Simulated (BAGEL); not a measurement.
# HF/6-31G(d) (density fitting with qzvpp-jkfit, spherical functions) run of C3H3NO (oxazole)

Aim: the vertical ionisation energy of C3H3NO (oxazole) at HF/6-31G* (density fitting with qzvpp-jkfit, spherical functions), from 2 runs. 

The results are computed with BAGEL 1.2.2.

4 further runs of the same task are left out: 4 set aside as unsound or not needed. Runs told in other sessions of the task aren't counted.

**Experimental background.**

From NIST CCCBDB, for the gas: dipole moment 1.5 D.

The runs below are set against these values where they give the same quantity.

**1. The molecule**

The species is C3H3NO (8 atoms), meant as a singlet with charge 0. As SMILES, `c1cocn1`. The shape is that of a PBE0-D4/def2-TZVP optimisation.

Bond lengths: C1–C2 1.348 Å, C2–O3 1.358 Å, O3–C4 1.344 Å, C1–N5 1.382 Å, C4–N5 1.285 Å, C1–H6 1.078 Å, C2–H7 1.076 Å, C4–H8 1.079 Å. Some angles: C1–C2–O3 107.9°, C2–C1–N5 109.0°, C2–O3–C4 104.3°, O3–C4–N5 114.7°, C1–N5–C4 104.2°, C1–C2–H7 135.2°, O3–C2–H7 117.0°, C2–C1–H6 129.0°, N5–C1–H6 122.1°, O3–C4–H8 116.9°.

**2. The energy at HF/6-31G(d) (density fitting with qzvpp-jkfit, spherical functions)**

The input, input.json:

```json
{ "bagel": [

{
  "title": "molecule",
  "basis": "6-31gs.json",
  "df_basis": "qzvpp-jkfit",
  "angstrom": true,
  "geometry": [
    { "atom": "C", "xyz": [      -0.061900,       0.929600,       0.395600 ] },
    { "atom": "C", "xyz": [       1.003400,       0.196300,       0.014100 ] },
    { "atom": "O", "xyz": [       0.543600,      -0.991000,      -0.459600 ] },
    { "atom": "C", "xyz": [      -0.792200,      -0.904500,      -0.335200 ] },
    { "atom": "N", "xyz": [      -1.214100,       0.202900,       0.162800 ] },
    { "atom": "H", "xyz": [      -0.086300,       1.920900,       0.818200 ] },
    { "atom": "H", "xyz": [       2.069100,       0.345200,       0.007300 ] },
    { "atom": "H", "xyz": [      -1.369200,      -1.756600,      -0.659100 ] }
  ]
},

{ "title": "hf" },

{ "title": "print", "file": "orbitals.molden", "orbitals": true }

]}
```

The basis set 6-31G* is read from a file made from the Basis Set Exchange's data (not shown).

Started as:

```console
$ BAGEL_NUM_THREADS=1 BAGEL input.json > input.out
```

What it wrote:

```text
* using 1 threads per process

  ===============================================================
  ===============================================================

  *** Geometry ***

  { "atom" : "C", "xyz" : [     -0.116974,      1.756689,      0.747576 ] },
  { "atom" : "C", "xyz" : [      1.896151,      0.370953,      0.026645 ] },
  { "atom" : "O", "xyz" : [      1.027255,     -1.872719,     -0.868518 ] },
  { "atom" : "C", "xyz" : [     -1.497041,     -1.709257,     -0.633436 ] },
  { "atom" : "N", "xyz" : [     -2.294316,      0.383425,      0.307647 ] },
  { "atom" : "H", "xyz" : [     -0.163083,      3.629975,      1.546174 ] },
  { "atom" : "H", "xyz" : [      3.910032,      0.652333,      0.013795 ] },
  { "atom" : "H", "xyz" : [     -2.587413,     -3.319493,     -1.245518 ] },

  Number of auxiliary basis functions:      433

  Since a DF basis is specified, we compute 2- and 3-index integrals:
    o Being stored without compression. Storage requirement is 0.020 GB

  Number of basis functions:       76
  Number of electrons      :       36

    * METHOD: MOLECULE                             0.37

  *** RHF ***

  === Nuclear Repulsion ===
   164.2114625628

      * DIIS with orbital gradients will be used.

  === RHF iteration (6-31gs.json) ===
      0       -244.45897051          0.01918887           0.08
      1       -244.58514766          0.01136067           0.08
      2       -244.62812899          0.00200174           0.08
      3       -244.63029202          0.00073711           0.08
      4       -244.63051201          0.00019282           0.07
      5       -244.63054616          0.00009404           0.05
      6       -244.63055329          0.00004091           0.05
      7       -244.63055559          0.00001234           0.05
      8       -244.63055578          0.00000483           0.05
      9       -244.63055579          0.00000280           0.07
     10       -244.63055580          0.00000095           0.08
     11       -244.63055580          0.00000047           0.06
     12       -244.63055580          0.00000014           0.05
     13       -244.63055580          0.00000004           0.06
     14       -244.63055580          0.00000002           0.05
     15       -244.63055580          0.00000001           0.05
    * SCF iteration converged.

    * Permanent dipole moment:
           (   -0.598578,     0.072212,     0.070082) a.u.

    * METHOD: HF                                   1.28

    * METHOD: PRINT                                0.01

  ===============================================================
```

Run time: 2 s. Hardware: 1 thread of Intel Xeon Platinum 8259CL at 2.50GHz (Skylake/Cascade Lake), shared host; peak memory 0.11 GiB.

**3. The doublet cation**

The input, job.json:

```json
{ "bagel": [

{
  "title": "molecule",
  "basis": "6-31gs.json",
  "df_basis": "qzvpp-jkfit",
  "angstrom": true,
  "geometry": [
    { "atom": "C", "xyz": [      -0.061900,       0.929600,       0.395600 ] },
    { "atom": "C", "xyz": [       1.003400,       0.196300,       0.014100 ] },
    { "atom": "O", "xyz": [       0.543600,      -0.991000,      -0.459600 ] },
    { "atom": "C", "xyz": [      -0.792200,      -0.904500,      -0.335200 ] },
    { "atom": "N", "xyz": [      -1.214100,       0.202900,       0.162800 ] },
    { "atom": "H", "xyz": [      -0.086300,       1.920900,       0.818200 ] },
    { "atom": "H", "xyz": [       2.069100,       0.345200,       0.007300 ] },
    { "atom": "H", "xyz": [      -1.369200,      -1.756600,      -0.659100 ] }
  ]
},

{ "title": "uhf", "charge": 1, "nopen": 1 },

{ "title": "print", "file": "orbitals.molden", "orbitals": true }

]}
```

The basis set 6-31G* is read from a file made from the Basis Set Exchange's data (not shown).

Started as:

```console
$ BAGEL_NUM_THREADS=1 BAGEL job.json > job.out
```

What it wrote:

```text
* using 1 threads per process

  ===============================================================
  ===============================================================

  *** Geometry ***

  { "atom" : "C", "xyz" : [     -0.116974,      1.756689,      0.747576 ] },
  { "atom" : "C", "xyz" : [      1.896151,      0.370953,      0.026645 ] },
  { "atom" : "O", "xyz" : [      1.027255,     -1.872719,     -0.868518 ] },
  { "atom" : "C", "xyz" : [     -1.497041,     -1.709257,     -0.633436 ] },
  { "atom" : "N", "xyz" : [     -2.294316,      0.383425,      0.307647 ] },
  { "atom" : "H", "xyz" : [     -0.163083,      3.629975,      1.546174 ] },
  { "atom" : "H", "xyz" : [      3.910032,      0.652333,      0.013795 ] },
  { "atom" : "H", "xyz" : [     -2.587413,     -3.319493,     -1.245518 ] },

  Number of auxiliary basis functions:      433

  Since a DF basis is specified, we compute 2- and 3-index integrals:
    o Being stored without compression. Storage requirement is 0.020 GB

  Number of basis functions:       76
  Number of electrons      :       36

    * METHOD: MOLECULE                             0.35

  *** Open-shell HF ***

  === Nuclear Repulsion ===
   164.2114625628

      * DIIS with orbital gradients will be used.

  === UHF iteration (6-31gs.json) ===
      0       -244.14413640          0.03986679           0.14
      1       -244.27730073          0.02282408           0.15
      2       -244.30790863          0.01357304           0.13
      3       -244.32518495          0.00130092           0.12
      4       -244.32604818          0.00049062           0.12
      5       -244.32624679          0.00024868           0.11
      6       -244.32649447          0.00013181           0.12
      7       -244.32655448          0.00009590           0.12
      8       -244.32659944          0.00007568           0.12
      9       -244.32662852          0.00006284           0.11
     10       -244.32665045          0.00004484           0.12
     11       -244.32666218          0.00002618           0.14
     12       -244.32666516          0.00001157           0.12
     13       -244.32666532          0.00000628           0.11
     14       -244.32666539          0.00000383           0.11
     15       -244.32666542          0.00000208           0.11
     16       -244.32666542          0.00000133           0.11
     17       -244.32666543          0.00000091           0.11
     18       -244.32666543          0.00000070           0.11
     19       -244.32666543          0.00000050           0.11
     20       -244.32666543          0.00000022           0.11
     21       -244.32666543          0.00000014           0.11
     22       -244.32666543          0.00000007           0.11
     23       -244.32666543          0.00000003           0.11
     24       -244.32666543          0.00000002           0.11
     25       -244.32666543          0.00000001           0.11
    * SCF iteration converged.

    * S^2 (UHF) is 0.7961

    * Permanent dipole moment:
           (   -0.953110,    -0.439405,    -0.123757) a.u.

    * METHOD: UHF                                  3.24

    * METHOD: PRINT                                0.01

  ===============================================================
```

It took 4.2 s on 1 thread of Intel Xeon Platinum 8259CL at 2.50GHz (Skylake/Cascade Lake), shared host; peak memory 0.11 GiB.

**4. Summary of results**

Level: HF/6-31G* (density fitting with qzvpp-jkfit, spherical functions).

| quantity | value |
| --- | --- |
| singlet C3H3NO: total energy | -244.63056 Eh |
| singlet C3H3NO: dipole moment | 1.54 D |
| singlet C3H3NO: HOMO energy | -9.40 eV |
| singlet C3H3NO: LUMO energy | 4.35 eV |
| singlet C3H3NO: HOMO–LUMO gap | 13.75 eV |
| doublet cation: total energy | -244.32667 Eh |
| doublet cation: ⟨S²⟩ | 0.796 |
| vertical ionisation energy (to the doublet cation) | 8.269 eV |

**Reading.** The vertical ionisation energy comes to 8.27 eV (798 kJ/mol). −ε(HOMO) before ionisation, 9.40 eV, is 1.13 eV above this ionisation energy. At HF/6-31G*: Experiment gives 1.50 D for the dipole moment (NIST CCCBDB), so the computed value is 0.04 D (2.9 %) too high.
